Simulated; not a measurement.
EuO:
```
CELL_PARAMETERS angstrom
      0.00000     2.53098     2.53098
      2.53098     0.00000     2.53098
      2.53098     2.53098     0.00000
ATOMIC_POSITIONS crystal
  Eu 0.00000 0.00000 0.00000
  O  0.50000 0.50000 0.50000
```
Starting moments (μB, in the order of the atoms Eu O): 7.0 -0.1.

Relaxed with PBE. Special points in fractions of this cell's reciprocal vectors: Γ (0.000, 0.000, 0.000); X (0.500, 0.000, 0.500); U (0.625, 0.250, 0.625); K (0.375, 0.375, 0.750); L (0.500, 0.500, 0.500); W (0.500, 0.250, 0.750).

Problem. List the band energies nearest the Fermi level at these points for PBE in a plane-wave PAW code.

Solution. In eV from the Fermi level; about four levels below and three above (degenerate sets whole), none deeper than 8.9 eV; … stands for higher levels left out; points with the same levels are listed once.

| k | below | above |
|---|---|---|
| Γ ↑ | -0.25 -0.25 -0.25 -0.14 | 0.09 0.09 0.09 |
| X ↑ | -0.38 -0.38 -0.30 -0.03 -0.03 | 3.68 5.95 … |
| U ↑ | -0.39 -0.36 -0.29 -0.18 | 0.75 3.90 4.70 |
| L ↑ | -0.29 -0.29 -0.28 -0.24 | 2.35 4.53 4.53 |
| W ↑ | -0.41 -0.41 -0.30 -0.29 -0.29 | 1.94 1.94 4.51 |
| Γ ↓ | -3.89 -3.89 -3.89 | 0.95 2.77 2.77 2.77 |
| X ↓ | -3.81 -3.79 -3.79 -0.34 | 4.06 4.13 4.26 4.26 |
| U ↓ | -4.67 -4.36 -3.92 | 1.17 3.67 4.05 |
| L ↓ | -5.95 -5.04 -5.04 | 3.18 3.60 4.01 4.01 |
| W ↓ | -5.01 -3.95 -3.95 | 2.32 2.32 4.19 4.19 |

Space group Fm-3m (rock salt). Symmetry was held in the PBE relaxation. Magnetic state: ferromagnetic, chosen from 3 collinear starts compared on coarse meshes (ties went to the first, and starts can fall back to one state), not a proven ground state. Textbook magnetic order: ferromagnetic. The 4f shell is in the valence, and the state reached may lie above the lowest one. No Hubbard U is applied. The measured gap is 1.12 eV (compiled measured gap; kind and temperature not stated; temperature not stated; sources disagree; as given in Manish Kothakonda, Aaron D. Kaplan, Eric B. Isaacs et al., ACS Materials Au (2022), arXiv:2208.02841), which this level misses. Scalar-relativistic: spin–orbit coupling is off unless named, which matters more the heavier the elements.

Potentials: the later of the program's two PAW sets.
